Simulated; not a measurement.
**Computed properties of CsBr**

CsBr:
```cif
data_BrCs
_chemical_formula_sum 'Cs1 Br1'
_space_group_name_H-M_alt 'P 1'
_space_group_IT_number 1
_cell_length_a 4.13963
_cell_length_b 4.13963
_cell_length_c 4.13963
_cell_angle_alpha 90.000
_cell_angle_beta 90.000
_cell_angle_gamma 90.000
loop_
_space_group_symop_operation_xyz
  'x, y, z'
loop_
_atom_site_label
_atom_site_type_symbol
_atom_site_fract_x
_atom_site_fract_y
_atom_site_fract_z
_atom_site_occupancy
Cs1 Cs 0.00000 0.00000 0.00000 1
Br1 Br 0.50000 0.50000 0.50000 1
```

Space group Pm-3m (No. 221), CsCl type; conventional cell a = 4.1396 Å, b = 4.1396 Å, c = 4.1396 Å, α = 90.00°, β = 90.00°, γ = 90.00°.

Method: plane-wave PAW LDA. Geometry: relaxed at this level of theory. Other levels are named where they apply.

**Cell and energy**

Volume per atom: 35.47 Å³
Density: 4.98 g/cm³
Formation energy from the elements (no fitted shifts): -1.84 eV/atom

**Electronic structure**

* **Band gap**: 4.53 eV (direct)
* **Valence-band maximum**: at Γ
* **Conduction-band minimum**: at Γ
* **Electron effective mass, band 1 of 2 at the edge**: 1.2 along [100], 0.71 along [110], 0.50 along [111] (mₑ)
* **Electron effective mass, band 2 of 2 at the edge**: 0.32 along [100], 0.39 along [110], 0.50 along [111] (mₑ)
* **Hole effective mass, band 1 of 3 at the edge**: 2.9 along [100], 2.9 along [110], 2.0 along [111] (mₑ)
* **Hole effective mass, band 2 of 3 at the edge**: 2.9 along [100], 1.7 along [110], 2.0 along [111] (mₑ)
* **Hole effective mass, band 3 of 3 at the edge**: 0.37 along [100], 0.41 along [110], 0.42 along [111] (mₑ)

**Mechanics**

- Bulk modulus (Birch–Murnaghan fit): 21.1 GPa
- Pressure derivative B′: 5.2

Measured values beside these (the calculation is for a static lattice, so differences also hold thermal and zero-point effects unless the basis says static lattice):

```tsv
quantity	measured	LDA	basis and source
gap (eV)	7.30	4.53 (no spin–orbit coupling)	temperature not stated; as given in arXiv:cond-mat/9809176
ΔH_f (eV/atom)	-2.10	-1.84	room temperature; 298 K; as given in Amanda Wang, Ryan Kingsbury, Matthew McDermott et al., Scientific Reports (2021), doi:10.1038/s41598-021-94550-5
```

The LDA relaxation kept the symmetry of its start. The references are the lowest solids computed at this level, not always the standard phases. Spin–orbit coupling is left out wherever it is not named.

Potentials: the later of the program's two PAW sets.
